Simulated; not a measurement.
**B2H (quartet): correlated methods under varied settings**

What do other methods and options give for B2H (quartet) at this geometry, and how long do they take?

Computed with an electronic-structure code, Gaussian basis. Level: the settings change from run to run.

17 further runs of the same task are left out: 1 for a mislabelled method, 5 that didn't finish, 11 set aside as unsound or not needed.

### Step 1. The system

The geometry is a PBE0/def2-TZVP stationary point (not a proven minimum) of the parent state, kept for this charge and spin.

3 atoms, charge 0, spin multiplicity 4.

Atoms are counted from 1 here; the program's logs count them from 0.

Bond lengths: B1–B2 1.523 Å, B1–H3 1.177 Å. Angles: B2–B1–H3 180.0°.

### Step 2. CASCI(3,9)/6-31G

File in.yaml:

```yaml
crystal:
  periodic: [false, false, false]
  atoms:
    - {symbol: B, position_ang: [0.000000, 0.000000, 0.115089]}
    - {symbol: B, position_ang: [0.000000, 0.000000, -1.407623]}
    - {symbol: H, position_ang: [0.000000, 0.000000, 1.292533]}
basis:
  gaussian: {orbitals: 6-31G}
magnetization: {spin_polarized: false, initial_magnetization: 3}
correlation: {active_space: {window: {electrons: 3, orbitals: 9}, fixed_orbitals: true}}
scf: {lower_state_search: off}
output: {forces: true}
```

Launch:

```sh
$ dft run in.yaml --threads 1 --pin off --events-out ev --progress --plain --max-ram 2393MiB
```

Output:

```text
Functional definition: HF
  name "HF"
  cite "Fock, Z. Phys. 61, 126 (1930) doi:10.1007/BF01340294"
  parent pbe
  exchange = exact_x
  correlation = 0
these checks for a lower state are left out or cut short: starts, cluster_reference, orbital_swaps, neighbouring_geometries, increment
284 factors; integrals over basis functions are off by at most 2.3e-4 eV
mean field evaluation 1: about -1353.0359 eV, gradient 9.7e0 eV
mean field evaluation 2: about -1353.0426 eV, gradient 9.7e0 eV
mean field evaluation 4: about -1354.4820 eV, gradient 1.3e0 eV
mean field evaluation 8: about -1354.5158 eV, gradient 5.6e-2 eV
mean field -1354.51582355 eV, -49.7775383916 hartree, gradient 1.7e-6 eV, S^2 3.750000; 0 other end points of the search recorded, 0 dependent functions left out
reference -1354.51582355 eV, -49.7775383916 hartree; 7, 4 occupied and 13, 16 virtual orbitals, 284 factors
state -1354.72709702 eV, -49.7853025483 hartree
the calculation of the forces begins
WARN: the results are in doubt because the space or a class takes a part of the degenerate orbitals at 16.6549 eV
Total energy: -1354.72709702 eV, -49.7853025483 hartree
Atom 0 at     0.000000     0.000000     0.115089 Å, force     0.000000     0.000000     0.444907 eV/Å
Atom 1 at     0.000000     0.000000    -1.407623 Å, force     0.000000     0.000000    -0.235582 eV/Å
Atom 2 at     0.000000     0.000000     1.292533 Å, force    -0.000000    -0.000000    -0.209325 eV/Å
Dipole moment:     0.000000    -0.000000     0.139645 e Å
In doubt: the space or a class takes a part of the degenerate orbitals at 16.6549 eV
Checks for a lower state left out: starts, cluster_reference, orbital_swaps, neighbouring_geometries, increment
```

It took 0.15 s on 1 thread of Arm Neoverse V2, shared host.

From the report: 24 determinants; active occupations 1.00, 0.99, 0.98, 0.01, 0.01, 0.00, 0.00, 0.00, 0.00. The program marks this result as in doubt; its last lines say why.

### Step 3. NEVPT4(SD)(5,4)/6-31G

Edit in.yaml of step 2 so:

```diff
@@ -9,4 +9,3 @@
 magnetization: {spin_polarized: false, initial_magnetization: 3}
-correlation: {active_space: {window: {electrons: 3, orbitals: 9}, fixed_orbitals: true}}
+correlation: {method: fic_nevpt4_sd, electrons: outside_noble_gas, active_space: {window: {electrons: 5, orbitals: 4}}}
 scf: {lower_state_search: off}
-output: {forces: true}
```

The command is unchanged.

Output (excerpt; [...] marks lines left out):

```text
Functional definition: HF
  name "HF"
  cite "Fock, Z. Phys. 61, 126 (1930) doi:10.1007/BF01340294"
  parent pbe
[...]
284 factors; integrals over basis functions are off by at most 2.3e-4 eV
[...]
mean field -1354.51582355 eV, -49.7775383916 hartree, gradient 1.7e-6 eV, S^2 3.750000; 0 other end points of the search recorded, 0 dependent functions left out
reference -1354.51582355 eV, -49.7775383916 hartree; 7, 4 occupied and 13, 16 virtual orbitals, 284 factors
state -1354.51582355 eV, -49.7775383916 hartree
state -1354.51582355 eV, -49.7775383916 hartree; corrected -1356.75148917 eV, -49.8596975878 hartree
WARN: 1 active orbitals are nearly empty or full. The corrections depend on them more than the energy does, and are more stable in an active space without them
Total energy: -1356.75148917 eV, -49.8596975878 hartree
Checks for a lower state left out: stability, starts, cluster_reference, orbital_swaps, neighbouring_geometries, increment
```

Wall time 0.3 s (1 thread of Arm Neoverse V2, shared host).

From the report: 2 determinants; active occupations 2.00, 1.00, 1.00, 1.00. The report marks this result as in doubt.

### Step 4. CCSDT(Q)/B on UHF/def2-mTZVP

File in.yaml:

```yaml
crystal:
  periodic: [false, false, false]
  atoms:
    - {symbol: B, position_ang: [0.000000, 0.000000, 0.115089]}
    - {symbol: B, position_ang: [0.000000, 0.000000, -1.407623]}
    - {symbol: H, position_ang: [0.000000, 0.000000, 1.292533]}
basis:
  gaussian: {orbitals: def2-mTZVP}
magnetization: {spin_polarized: true, initial_magnetization: 3}
correlation: {method: ccsdt_q_b, electrons: outside_noble_gas}
```

Same command.

Output (excerpt; [...] marks lines left out):

```text
Functional definition: HF
  name "HF"
  cite "Fock, Z. Phys. 61, 126 (1930) doi:10.1007/BF01340294"
  parent pbe
[...]
672 factors; integrals over basis functions are off by at most 2.0e-7 eV
[...]
mean field -1355.24936828 eV, -49.8044956634 hartree, gradient 4.9e-6 eV, S^2 3.755109; 0 other end points of the search recorded, 0 dependent functions left out
2 core orbitals not correlated: weight in the atoms' cores, before any rotation towards them, 1.000 or more for the frozen orbitals, at most 0.000 for the correlated occupied ones
reference -1355.24936828 eV, -49.8044956634 hartree; 5, 2 occupied and 34, 37 virtual orbitals, 672 factors
second order -2.65767993 eV of doubles, -0.00000000 eV of singles
cycle   1  -3.06415984 eV  change   -4.1e-1 eV  update   6.2e-2
[...]
cycle  16  -3.41084015 eV  change    2.1e-7 eV  update   1.7e-7
perturbative correction -0.00486233 eV, -0.0001786875 hartree
Total energy: -1358.66507077 eV, -49.9300204145 hartree
```

Wall time 9 s (1 thread of Arm Neoverse V2, shared host).

From the report: ⟨S²⟩ of the determinant 3.755 (pure quartet: 3.75); correlation -3.4157 eV; T1 0.023; largest double amplitude 0.08.

### Step 5. CCSDT(Q)/6-31G

Edit in.yaml of step 4 so:

```diff
@@ -7,4 +7,7 @@
 basis:
-  gaussian: {orbitals: def2-mTZVP}
+  gaussian: {orbitals: 6-31G}
 magnetization: {spin_polarized: true, initial_magnetization: 3}
-correlation: {method: ccsdt_q_b, electrons: outside_noble_gas}
+hamiltonian: {xc: {name: r2SCAN}}
+correlation: {method: ccsdt_q, electrons: all, diis_vectors: 1}
+scf: {omitted_lower_state_checks: [cluster_reference]}
+output: {forces: true}
```

Launched as before.

Output (excerpt; [...] marks lines left out):

```text
Functional definition: r2SCAN
  name "r2SCAN"
  cite "Furness, Kaplan, Ning, Perdew & Sun, J. Phys. Chem. Lett. 11, 8208 (2020) doi:10.1021/acs.jpclett.0c02405"
  cite "Furness, Kaplan, Ning, Perdew & Sun, J. Phys. Chem. Lett. 11, 9248 (2020) doi:10.1021/acs.jpclett.0c03077"
  parent r2scan
[...]
437 factors; integrals over basis functions are off by at most 1.5e-7 eV
[...]
mean field -1362.05380500 eV, -50.0545541005 hartree, gradient 2.5e-6 eV, S^2 3.755069; 0 other end points of the search recorded, 0 dependent functions left out
reference -1354.41370195 eV, -49.7737854922 hartree; 7, 4 occupied and 13, 16 virtual orbitals, 437 factors
second order -1.89913252 eV of doubles, -0.09970898 eV of singles
cycle   1  -2.32972894 eV  change   -3.3e-1 eV  update   5.2e-2
[...]
cycle  22  -2.55924206 eV  change   -4.6e-7 eV  update   6.7e-7
perturbative correction -0.00451065 eV, -0.0001657635 hartree
[...]
Total energy: -1356.97745467 eV, -49.8680016668 hartree
Atom 0 at     0.000000     0.000000     0.115089 Å, force     0.000000     0.000000     0.651439 eV/Å
Atom 1 at     0.000000     0.000000    -1.407623 Å, force    -0.000000    -0.000000    -1.009560 eV/Å
Atom 2 at     0.000000     0.000000     1.292533 Å, force    -0.000000    -0.000000     0.358121 eV/Å
Dipole moment:     0.000000     0.000000     0.107812 e Å
Checks for a lower state left out: cluster_reference
```

Wall time 19 s (1 thread of Arm Neoverse V2, shared host); peak memory 0.3 GiB.

From the report: ⟨S²⟩ of the determinant 3.755 (pure quartet: 3.75); correlation -2.5638 eV; T1 0.010; largest double amplitude 0.10. The orbitals are Kohn-Sham ones, so correlation energy and T1 don't compare with those on Hartree-Fock orbitals.

### Step 6. CCSDT(Q)/B on ROHF/def2-SVP

File in.yaml:

```yaml
crystal:
  periodic: [false, false, false]
  atoms:
    - {symbol: B, position_ang: [0.000000, 0.000000, 0.115089]}
    - {symbol: B, position_ang: [0.000000, 0.000000, -1.407623]}
    - {symbol: H, position_ang: [0.000000, 0.000000, 1.292533]}
basis:
  gaussian: {orbitals: def2-SVP}
magnetization: {spin_polarized: false, initial_magnetization: 3}
correlation: {method: ccsdt_q_b, electrons: outside_noble_gas, diis_vectors: 2}
output: {forces: true}
```

The command is unchanged.

Output (excerpt; [...] marks lines left out):

```text
Functional definition: HF
  name "HF"
  cite "Fock, Z. Phys. 61, 126 (1930) doi:10.1007/BF01340294"
  parent pbe
[...]
563 factors; integrals over basis functions are off by at most 1.8e-7 eV
[...]
mean field -1353.78817460 eV, -49.7507977859 hartree, gradient 1.6e-6 eV, S^2 3.750000; 0 other end points of the search recorded, 0 dependent functions left out
2 core orbitals not correlated: weight in the atoms' cores, before any rotation towards them, 1.000 or more for the frozen orbitals, at most 0.000 for the correlated occupied ones
reference -1353.78817460 eV, -49.7507977859 hartree; 5, 2 occupied and 26, 29 virtual orbitals, 563 factors
second order -2.78143041 eV of doubles, -0.02059621 eV of singles
cycle   1  -3.27340436 eV  change   -4.7e-1 eV  update   6.2e-2
[...]
cycle  20  -3.60763078 eV  change   -3.0e-7 eV  update   7.5e-7
perturbative correction -0.00553430 eV, -0.0002033819 hartree
[...]
Total energy: -1357.40133968 eV, -49.8835791537 hartree
Atom 0 at     0.000000     0.000000     0.115089 Å, force    -0.000000     0.000000     0.407237 eV/Å
Atom 1 at     0.000000     0.000000    -1.407623 Å, force     0.000000    -0.000000    -0.801589 eV/Å
Atom 2 at     0.000000     0.000000     1.292533 Å, force    -0.000000    -0.000000     0.394352 eV/Å
Dipole moment:     0.000000     0.000000     0.143514 e Å
```

Wall time 29 s (1 thread of Arm Neoverse V2, shared host); peak memory 0.44 GiB.

From the report: correlation -3.6132 eV; T1 0.024; largest double amplitude 0.09.

### Step 7. All runs side by side

Where basis and cores are those of an earlier FCI/6-31G run (-1356.9163 eV), and the state is the same kind, the miss against it is given. † marks a result that the program doubts.

| level | correlated | functions | energy (eV) | from FCI (meV) | time |
| --- | --- | --- | --- | --- | --- |
| CASCI(3,9)/6-31G † |  | 20 | -1354.7271 | 2189.2 | 0.15 s |
| NEVPT4(SD)(5,4)/6-31G † | outside noble gas | 20 | -1356.7515 | 164.8 | 0.3 s |
| CCSDT(Q)/B on UHF/def2-mTZVP | outside noble gas | 41 | -1358.6651 |  | 9 s |
| CCSDT(Q)/6-31G (on r2SCAN orbitals) | all | 20 | -1356.9775 |  | 19 s |
| CCSDT(Q)/B on ROHF/def2-SVP | outside noble gas | 33 | -1357.4013 |  | 29 s |

### Step 8. Outcome

```
quantity                              value
    runs                                  5
quickest         CASCI(3,9)/6-31G †, 0.15 s
 slowest  CCSDT(Q)/B on ROHF/def2-SVP, 29 s
```

What this shows: Total energies in different bases, with other cores or another treatment of relativity can't be set against each other. CCSDT(Q)/B on ROHF/def2-SVP took 190 times as long as CASCI(3,9)/6-31G †; the jobs differ in more than the method. Hartree-Fock, CASSCF and CASCI lack dynamic correlation by design.
